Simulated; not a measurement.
A calculation on 2H MoTe2 returned lattice constant a 3.557 Å, lattice parameter c 15.342 Å, equilibrium volume per atom 28.02 Å³/atom.

For reference: lattice constant a 3.518 Å (measured, 300 K, not corrected to a static lattice; as tabulated in arXiv:1605.07067); lattice parameter c 13.974 Å (measured, 300 K, not corrected to a static lattice; as tabulated in arXiv:1605.07067).

Problem. Which level of theory produced these numbers?
A) PBE
B) LDA
C) rVV10
D) PBE-D4

Solution. A, PBE

The others give: PBE-D4 3.501 Å, 13.730 Å, 24.29 Å³/atom; rVV10 3.598 Å, 14.221 Å, 26.58 Å³/atom; LDA 3.473 Å, 13.772 Å, 23.97 Å³/atom.

Unless a cell is named, each level is at its own relaxed cell (LDA 23.97, PBE 28.02, PBE-D4 24.29, rVV10 26.58 Å³/atom).

Caveats: LDA has no dispersion term either, though it tends to give short spacings of layers, chains or molecules (LDA); for a layered or molecular solid the relaxed cell lies over 5 % above the published volume, where the minimum can be shallow (PBE); the cell comes from a level without a dispersion term, which matters for the spacing of layers, chains or molecules (PBE). The program's density-functional and Hartree–Fock values are scalar-relativistic unless marked +SOC, with PAW data made under PBE.
